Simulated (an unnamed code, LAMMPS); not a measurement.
# Ladder of methods for the lattice parameter a of fcc Au

Reference value: 4.062 Å (measured, static lattice: zero-point anharmonic expansion removed; as tabulated in Mejia-Rodriguez and Trickey (2018), arXiv:1807.09216).

Task: Put these levels in order of the lattice parameter a that they give for fcc Au, smallest first: Hartree–Fock (unnamed code), MEAM library.meam-Au (LAMMPS), PBE (unnamed code), PBE-D4 (unnamed code), PBEsol-D3(BJ) (unnamed code).

Result: PBEsol-D3(BJ) (4.037 Å), MEAM library.meam-Au (4.070 Å), PBE-D4 (4.107 Å), PBE (4.158 Å), Hartree–Fock (4.332 Å)

Errors against the reference: MEAM library.meam-Au +0.20 %, PBE +2.36 %, PBE-D4 +1.11 %, PBEsol-D3(BJ) -0.62 %, Hartree–Fock +6.65 %.

Density-functional levels without +SOC have no spin–orbit coupling. Hartree–Fock: the cell's volume is over a tenth larger than the measured one, in the same fcc structure; the level leaves out electron correlation, which strengthens the binding in gold. Cutoffs and k meshes differ between the levels. The unnamed code's density-functional and Hartree–Fock values are scalar-relativistic unless marked +SOC, with PAW data made under PBE.

Empirical potentials (MEAM library.meam-Au) are fitted to chosen data: where that held the value shown, agreement is built in, and what lay outside the fit can be far off.

Differences are worked out from the printed values.
